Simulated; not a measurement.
# LiMgH (singlet): PBE, BLYP, r2SCAN over a scan of the distance Li1–Mg2, cc-pVTZ, part 2 of 3

Gaussian basis; cc-pVTZ, all electrons in the functionals.

## (14) BLYP, 2.561 Å

in.yaml

```yaml
crystal:
  periodic: [false, false, false]
  atoms:
    - {symbol: Li, position_ang: [0.000000, 0.000000, -2.289433]}
    - {symbol: Mg, position_ang: [0.000000, 0.000000, 0.271567]}
    - {symbol: H, position_ang: [0.000000, 0.000000, 2.017867]}
basis:
  gaussian: {orbitals: cc-pVTZ}
magnetization: {spin_polarized: true, initial_magnetization: 0}
hamiltonian: {xc: {name: BLYP}}
```

On the command line:

```sh
> dft run in.yaml --threads 1 --pin off --events-out ev --progress --plain --max-ram 2393MiB
```

The log of the run, shortened:

```text
Functional definition: BLYP
  name "BLYP"
  cite "Becke, Phys. Rev. A 38, 3098 (1988) doi:10.1103/PhysRevA.38.3098"
  cite "Lee, Yang & Parr, Phys. Rev. B 37, 785 (1988) doi:10.1103/PhysRevB.37.785"
[...]
462 factors; their error is unknown
[...]
mean field -5664.37735740 eV, -208.1620284316 hartree, gradient 6.9e-5 eV, S^2 0.000000; 1 other end points of the search recorded, 0 dependent functions left out
reference -5664.37764049 eV, -208.1620388348 hartree; 8, 8 occupied and 70, 70 virtual orbitals, 462 factors
Total energy: -5664.37764049 eV, -208.1620388348 hartree
```

Wall time 3.6 s (1 thread of Arm Neoverse V2, shared host).

From the report: ⟨S²⟩ of the determinant 0.000 (pure singlet: 0.00).

## (15) BLYP, 2.790 Å

in.yaml

```yaml
crystal:
  periodic: [false, false, false]
  atoms:
    - {symbol: Li, position_ang: [0.000000, 0.000000, 2.442033]}
    - {symbol: Mg, position_ang: [0.000000, 0.000000, -0.347867]}
    - {symbol: H, position_ang: [0.000000, 0.000000, -2.094167]}
basis:
  gaussian: {orbitals: cc-pVTZ}
magnetization: {spin_polarized: true, initial_magnetization: 0}
hamiltonian: {xc: {name: BLYP}}
```

Same command.

The log of the run, shortened:

```text
Functional definition: BLYP
  name "BLYP"
  cite "Becke, Phys. Rev. A 38, 3098 (1988) doi:10.1103/PhysRevA.38.3098"
  cite "Lee, Yang & Parr, Phys. Rev. B 37, 785 (1988) doi:10.1103/PhysRevB.37.785"
[...]
462 factors; their error is unknown
[...]
mean field -5664.43755755 eV, -208.1642407461 hartree, gradient 1.2e-5 eV, S^2 0.000000; 2 other end points of the search recorded, 0 dependent functions left out
reference -5664.43784359 eV, -208.1642512579 hartree; 8, 8 occupied and 70, 70 virtual orbitals, 462 factors
Total energy: -5664.43784359 eV, -208.1642512579 hartree
```

It took 2.4 s on 1 thread of Arm Neoverse V2, shared host.

From the report: ⟨S²⟩ of the determinant 0.000 (pure singlet: 0.00).

## (16) BLYP, 3.073 Å

in.yaml

```yaml
crystal:
  periodic: [false, false, false]
  atoms:
    - {symbol: Li, position_ang: [0.000000, 0.000000, 2.630767]}
    - {symbol: Mg, position_ang: [0.000000, 0.000000, -0.442233]}
    - {symbol: H, position_ang: [0.000000, 0.000000, -2.188533]}
basis:
  gaussian: {orbitals: cc-pVTZ}
hamiltonian: {xc: {name: BLYP}}
```

Launched as before.

The log of the run, shortened:

```text
Functional definition: BLYP
  name "BLYP"
  cite "Becke, Phys. Rev. A 38, 3098 (1988) doi:10.1103/PhysRevA.38.3098"
  cite "Lee, Yang & Parr, Phys. Rev. B 37, 785 (1988) doi:10.1103/PhysRevB.37.785"
[...]
462 factors; their error is unknown
[...]
mean field -5664.36120342 eV, -208.1614347839 hartree, gradient 3.5e-5 eV, S^2 0.000000; 0 other end points of the search recorded, 0 dependent functions left out
reference -5664.36149322 eV, -208.1614454339 hartree; 8, 8 occupied and 70, 70 virtual orbitals, 462 factors
Total energy: -5664.36149322 eV, -208.1614454339 hartree
```

Wall time 1.1 s (1 thread of Arm Neoverse V2, shared host).

From 2.790 Å: +0.076 eV.

## (17) BLYP, 3.489 Å

in.yaml

```yaml
crystal:
  periodic: [false, false, false]
  atoms:
    - {symbol: Li, position_ang: [0.000000, 0.000000, 2.908100]}
    - {symbol: Mg, position_ang: [0.000000, 0.000000, -0.580900]}
    - {symbol: H, position_ang: [0.000000, 0.000000, -2.327200]}
basis:
  gaussian: {orbitals: cc-pVTZ}
magnetization: {spin_polarized: true, initial_magnetization: 0}
hamiltonian: {xc: {name: BLYP}}
```

The command is unchanged.

The log of the run, shortened:

```text
Functional definition: BLYP
  name "BLYP"
  cite "Becke, Phys. Rev. A 38, 3098 (1988) doi:10.1103/PhysRevA.38.3098"
  cite "Lee, Yang & Parr, Phys. Rev. B 37, 785 (1988) doi:10.1103/PhysRevB.37.785"
[...]
462 factors; their error is unknown
[...]
mean field -5664.11148939 eV, -208.1522579625 hartree, gradient 2.0e-5 eV, S^2 0.000000; 4 other end points of the search recorded, 0 dependent functions left out
reference -5664.11178426 eV, -208.1522687985 hartree; 8, 8 occupied and 70, 70 virtual orbitals, 462 factors
Total energy: -5664.11178426 eV, -208.1522687985 hartree
```

Run time: 3.9 s. Hardware: 1 thread of Arm Neoverse V2, shared host.

From the report: ⟨S²⟩ of the determinant 0.000 (pure singlet: 0.00).

From 2.790 Å: +0.326 eV.

## (18) BLYP, 3.783 Å

in.yaml

```yaml
crystal:
  periodic: [false, false, false]
  atoms:
    - {symbol: Li, position_ang: [0.000000, 0.000000, 3.104100]}
    - {symbol: Mg, position_ang: [0.000000, 0.000000, -0.678900]}
    - {symbol: H, position_ang: [0.000000, 0.000000, -2.425200]}
basis:
  gaussian: {orbitals: cc-pVTZ}
magnetization: {spin_polarized: true, initial_magnetization: 0}
hamiltonian: {xc: {name: BLYP}}
```

The command is unchanged.

The log of the run, shortened:

```text
Functional definition: BLYP
  name "BLYP"
  cite "Becke, Phys. Rev. A 38, 3098 (1988) doi:10.1103/PhysRevA.38.3098"
  cite "Lee, Yang & Parr, Phys. Rev. B 37, 785 (1988) doi:10.1103/PhysRevB.37.785"
[...]
462 factors; their error is unknown
[...]
mean field -5663.90650135 eV, -208.1447247908 hartree, gradient 2.7e-6 eV, S^2 0.000000; 5 other end points of the search recorded, 0 dependent functions left out
reference -5663.90679997 eV, -208.1447357650 hartree; 8, 8 occupied and 70, 70 virtual orbitals, 462 factors
Total energy: -5663.90679997 eV, -208.1447357650 hartree
```

Wall time 6 s (1 thread of Arm Neoverse V2, shared host).

From the report: ⟨S²⟩ of the determinant 0.000 (pure singlet: 0.00).

From 2.790 Å: +0.531 eV.

## (19) BLYP, 4.361 Å

in.yaml

```yaml
crystal:
  periodic: [false, false, false]
  atoms:
    - {symbol: Li, position_ang: [0.000000, 0.000000, 3.489433]}
    - {symbol: Mg, position_ang: [0.000000, 0.000000, -0.871567]}
    - {symbol: H, position_ang: [0.000000, 0.000000, -2.617867]}
basis:
  gaussian: {orbitals: cc-pVTZ}
magnetization: {spin_polarized: true, initial_magnetization: 0}
hamiltonian: {xc: {name: BLYP}}
```

Launched as before.

The log of the run, shortened:

```text
Functional definition: BLYP
  name "BLYP"
  cite "Becke, Phys. Rev. A 38, 3098 (1988) doi:10.1103/PhysRevA.38.3098"
  cite "Lee, Yang & Parr, Phys. Rev. B 37, 785 (1988) doi:10.1103/PhysRevB.37.785"
[...]
462 factors; their error is unknown
[...]
mean field -5663.53484819 eV, -208.1310667892 hartree, gradient 8.7e-6 eV, S^2 0.090399; 8 other end points of the search recorded, 0 dependent functions left out
reference -5663.53515514 eV, -208.1310780693 hartree; 8, 8 occupied and 70, 70 virtual orbitals, 462 factors
Total energy: -5663.53515514 eV, -208.1310780693 hartree
```

Wall time 13 s (1 thread of Arm Neoverse V2, shared host).

From the report: ⟨S²⟩ of the determinant 0.090 (pure singlet: 0.00).

From 2.790 Å: +0.903 eV.

## (20) BLYP, 5.118 Å

in.yaml

```yaml
crystal:
  periodic: [false, false, false]
  atoms:
    - {symbol: Li, position_ang: [0.000000, 0.000000, 3.994100]}
    - {symbol: Mg, position_ang: [0.000000, 0.000000, -1.123900]}
    - {symbol: H, position_ang: [0.000000, 0.000000, -2.870200]}
basis:
  gaussian: {orbitals: cc-pVTZ}
magnetization: {spin_polarized: true, initial_magnetization: 0}
hamiltonian: {xc: {name: BLYP}}
```

The command is unchanged.

The log of the run, shortened:

```text
Functional definition: BLYP
  name "BLYP"
  cite "Becke, Phys. Rev. A 38, 3098 (1988) doi:10.1103/PhysRevA.38.3098"
  cite "Lee, Yang & Parr, Phys. Rev. B 37, 785 (1988) doi:10.1103/PhysRevB.37.785"
[...]
462 factors; their error is unknown
[...]
mean field -5663.25353915 eV, -208.1207288727 hartree, gradient 9.1e-6 eV, S^2 0.648760; 6 other end points of the search recorded, 0 dependent functions left out
reference -5663.25386030 eV, -208.1207406748 hartree; 8, 8 occupied and 70, 70 virtual orbitals, 462 factors
Total energy: -5663.25386030 eV, -208.1207406748 hartree
```

It took 7.5 s on 1 thread of Arm Neoverse V2, shared host.

From the report: ⟨S²⟩ of the determinant 0.649 (pure singlet: 0.00). The determinant of BLYP (⟨S²⟩ 0.65) is far from a pure spin state, so its energy mixes those of several spin states; that is harmless only where they are near-degenerate.

From 2.790 Å: +1.184 eV.

## (21) BLYP, 6.039 Å

in.yaml

```yaml
crystal:
  periodic: [false, false, false]
  atoms:
    - {symbol: Li, position_ang: [0.000000, 0.000000, 4.608100]}
    - {symbol: Mg, position_ang: [0.000000, 0.000000, -1.430900]}
    - {symbol: H, position_ang: [0.000000, 0.000000, -3.177200]}
basis:
  gaussian: {orbitals: cc-pVTZ}
magnetization: {spin_polarized: true, initial_magnetization: 0}
hamiltonian: {xc: {name: BLYP}}
```

Launched as before.

The log of the run, shortened:

```text
Functional definition: BLYP
  name "BLYP"
  cite "Becke, Phys. Rev. A 38, 3098 (1988) doi:10.1103/PhysRevA.38.3098"
  cite "Lee, Yang & Parr, Phys. Rev. B 37, 785 (1988) doi:10.1103/PhysRevB.37.785"
[...]
462 factors; their error is unknown
[...]
mean field -5663.13103183 eV, -208.1162268117 hartree, gradient 2.1e-5 eV, S^2 0.886766; 6 other end points of the search recorded, 0 dependent functions left out
reference -5663.13136482 eV, -208.1162390489 hartree; 8, 8 occupied and 70, 70 virtual orbitals, 462 factors
Total energy: -5663.13136482 eV, -208.1162390489 hartree
```

Run time: 6.5 s. Hardware: 1 thread of Arm Neoverse V2, shared host.

From the report: ⟨S²⟩ of the determinant 0.887 (pure singlet: 0.00). The determinant of BLYP (⟨S²⟩ 0.89) is far from a pure spin state, so its energy mixes those of several spin states; that is harmless only where they are near-degenerate.

From 2.790 Å: +1.306 eV.

## (22) BLYP, 7.602 Å

in.yaml

```yaml
crystal:
  periodic: [false, false, false]
  atoms:
    - {symbol: Li, position_ang: [0.000000, 0.000000, 5.650100]}
    - {symbol: Mg, position_ang: [0.000000, 0.000000, -1.951900]}
    - {symbol: H, position_ang: [0.000000, 0.000000, -3.698200]}
basis:
  gaussian: {orbitals: cc-pVTZ}
magnetization: {spin_polarized: true, initial_magnetization: 0}
hamiltonian: {xc: {name: BLYP}}
```

Launched as before.

The log of the run, shortened:

```text
Functional definition: BLYP
  name "BLYP"
  cite "Becke, Phys. Rev. A 38, 3098 (1988) doi:10.1103/PhysRevA.38.3098"
  cite "Lee, Yang & Parr, Phys. Rev. B 37, 785 (1988) doi:10.1103/PhysRevB.37.785"
[...]
462 factors; their error is unknown
[...]
mean field -5663.08450580 eV, -208.1145170116 hartree, gradient 1.2e-5 eV, S^2 0.984436; 6 other end points of the search recorded, 0 dependent functions left out
reference -5663.08488288 eV, -208.1145308690 hartree; 8, 8 occupied and 70, 70 virtual orbitals, 462 factors
Total energy: -5663.08488288 eV, -208.1145308690 hartree
```

It took 6.5 s on 1 thread of Arm Neoverse V2, shared host.

From the report: ⟨S²⟩ of the determinant 0.984 (pure singlet: 0.00). The determinant of BLYP (⟨S²⟩ 0.98) is far from a pure spin state, so its energy mixes those of several spin states; that is harmless only where they are near-degenerate.

From 2.790 Å: +1.353 eV.

## (23) BLYP, 9.610 Å

in.yaml

```yaml
crystal:
  periodic: [false, false, false]
  atoms:
    - {symbol: Li, position_ang: [0.000000, 0.000000, 6.988767]}
    - {symbol: Mg, position_ang: [0.000000, 0.000000, -2.621233]}
    - {symbol: H, position_ang: [0.000000, 0.000000, -4.367533]}
basis:
  gaussian: {orbitals: cc-pVTZ}
magnetization: {spin_polarized: true, initial_magnetization: 0}
hamiltonian: {xc: {name: BLYP}}
```

Same command.

The log of the run, shortened:

```text
Functional definition: BLYP
  name "BLYP"
  cite "Becke, Phys. Rev. A 38, 3098 (1988) doi:10.1103/PhysRevA.38.3098"
  cite "Lee, Yang & Parr, Phys. Rev. B 37, 785 (1988) doi:10.1103/PhysRevB.37.785"
[...]
462 factors; their error is unknown
[...]
mean field -5663.07843212 eV, -208.1142938080 hartree, gradient 2.5e-6 eV, S^2 1.002468; 5 other end points of the search recorded, 0 dependent functions left out
reference -5663.07885256 eV, -208.1143092589 hartree; 8, 8 occupied and 70, 70 virtual orbitals, 462 factors
Total energy: -5663.07885256 eV, -208.1143092589 hartree
```

It took 6 s on 1 thread of Arm Neoverse V2, shared host.

From the report: ⟨S²⟩ of the determinant 1.002 (pure singlet: 0.00). The determinant of BLYP (⟨S²⟩ 1.00) is far from a pure spin state, so its energy mixes those of several spin states; that is harmless only where they are near-degenerate.

From 2.790 Å: +1.359 eV.

## (24) r2SCAN, 2.273 Å

in.yaml

```yaml
crystal:
  periodic: [false, false, false]
  atoms:
    - {symbol: Li, position_ang: [0.000000, 0.000000, 2.097433]}
    - {symbol: Mg, position_ang: [0.000000, 0.000000, -0.175567]}
    - {symbol: H, position_ang: [0.000000, 0.000000, -1.921867]}
basis:
  gaussian: {orbitals: cc-pVTZ}
magnetization: {spin_polarized: true, initial_magnetization: 0}
hamiltonian: {xc: {name: r2SCAN}}
output: {forces: true}
```

The command is unchanged.

The log of the run, shortened:

```text
Functional definition: r2SCAN
  name "r2SCAN"
  cite "Furness, Kaplan, Ning, Perdew & Sun, J. Phys. Chem. Lett. 11, 8208 (2020) doi:10.1021/acs.jpclett.0c02405"
  cite "Furness, Kaplan, Ning, Perdew & Sun, J. Phys. Chem. Lett. 11, 9248 (2020) doi:10.1021/acs.jpclett.0c03077"
  parent r2scan
[...]
462 factors; their error is unknown
[...]
reference -5662.91158264 eV, -208.1081622027 hartree; 8, 8 occupied and 70, 70 virtual orbitals, 462 factors
Total energy: -5662.91158264 eV, -208.1081622027 hartree
Atom 0 at     0.000000     0.000000     2.097433 Å, force    -0.000000     0.000000     2.248879 eV/Å
Atom 1 at     0.000000     0.000000    -0.175567 Å, force     0.000000    -0.000000    -2.159965 eV/Å
Atom 2 at     0.000000     0.000000    -1.921867 Å, force    -0.000000     0.000000    -0.088914 eV/Å
Dipole moment:    -0.000000    -0.000000     1.187759 e Å
```

Run time: 8 s. Hardware: 1 thread of Arm Neoverse V2, shared host.

From the report: ⟨S²⟩ of the determinant 0.000 (pure singlet: 0.00).

## (25) r2SCAN, 2.561 Å

in.yaml

```yaml
crystal:
  periodic: [false, false, false]
  atoms:
    - {symbol: Li, position_ang: [0.000000, 0.000000, -2.289433]}
    - {symbol: Mg, position_ang: [0.000000, 0.000000, 0.271567]}
    - {symbol: H, position_ang: [0.000000, 0.000000, 2.017867]}
basis:
  gaussian: {orbitals: cc-pVTZ}
magnetization: {spin_polarized: true, initial_magnetization: 0}
hamiltonian: {xc: {name: r2SCAN}}
```

Same command.

The log of the run, shortened:

```text
Functional definition: r2SCAN
  name "r2SCAN"
  cite "Furness, Kaplan, Ning, Perdew & Sun, J. Phys. Chem. Lett. 11, 8208 (2020) doi:10.1021/acs.jpclett.0c02405"
  cite "Furness, Kaplan, Ning, Perdew & Sun, J. Phys. Chem. Lett. 11, 9248 (2020) doi:10.1021/acs.jpclett.0c03077"
  parent r2scan
[...]
462 factors; their error is unknown
[...]
mean field -5663.31814570 eV, -208.1231031196 hartree, gradient 3.3e-6 eV, S^2 0.000000; 2 other end points of the search recorded, 0 dependent functions left out
reference -5663.31817979 eV, -208.1231043725 hartree; 8, 8 occupied and 70, 70 virtual orbitals, 462 factors
Total energy: -5663.31817979 eV, -208.1231043725 hartree
```

Wall time 8 s (1 thread of Arm Neoverse V2, shared host).

From the report: ⟨S²⟩ of the determinant 0.000 (pure singlet: 0.00).

(Continued in part 3 of 3.)
